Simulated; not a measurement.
Ru (hcp (Mg type)): measured values beside static-lattice DFT from the program (plane waves, PAW), each functional on its own relaxed cell.

Basis and source of the measured values:
- V: static lattice; 0 K; as given in K. Lejaeghere, V. Van Speybroeck, G. Van Oost et al., Critical reviews in solid state and materials sciences (2013), arXiv:1204.2733
- B₀: static lattice; 0 K; zero-point energy and finite temperature contributions removed; as given in Vázquez-Parga, Fernández-Martínez, Viñes, J. Chem. Theory Comput. (2023), doi:10.1021/acs.jctc.3c00612

```json
[
 {"quantity": "V (Å³/atom)", "measured": "13.45", "r²SCAN": "13.50", "r²SCAN+D4": "13.42"},
 {"quantity": "B₀ (GPa)", "measured": "318", "r²SCAN": "337", "r²SCAN+D4": "343"}
]
```

Errors where the measurement is reduced to the static lattice: V: r²SCAN 0.3 %, r²SCAN+D4 -0.2 %; B₀: r²SCAN 6.1 %, r²SCAN+D4 7.9 %.

All cells were relaxed under the symmetry of their starts (and spin orders); stability against distortions was not tested throughout. Rows with no word on spin ran without spin polarisation. Spin–orbit coupling is left out wherever it is not named.

Potentials: the later of the program's two PAW sets.

The program is a plane-wave DFT code.
